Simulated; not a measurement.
fcc Ca was calculated with PBEsol (PAW).

Run with plane-wave cutoff 520 eV, 20×20×20 k mesh, Fermi–Dirac smearing of width 0.042 eV (chosen automatically), scalar-relativistic PAW data made under PBE.

Computed at the level's own relaxed cell.

```
CELL_PARAMETERS angstrom
      0.00000     2.72730     2.72730
      2.72730     0.00000     2.72730
      2.72730     2.72730     0.00000
ATOMIC_POSITIONS crystal
  Ca 0.00000 0.00000 0.00000
```

### Question
Give the elastic tensor (Voigt notation, GPa, ions relaxed, in the Cartesian axes of the cell as printed).

### Answer

```
   23.2    15.4    15.4     0.0     0.0     0.0
   15.4    23.2    15.4     0.0     0.0     0.0
   15.4    15.4    23.2     0.0     0.0     0.0
    0.0     0.0     0.0    14.3     0.0     0.0
    0.0     0.0     0.0     0.0    14.3     0.0
    0.0     0.0     0.0     0.0     0.0    14.3
```

Measured, for comparison: elastic constant C44 16 GPa (temperature not stated, not corrected to a static lattice; as tabulated in Jones et al. (2010), arXiv:1012.0803). Computed less measured: elastic constant C44 -11 %.
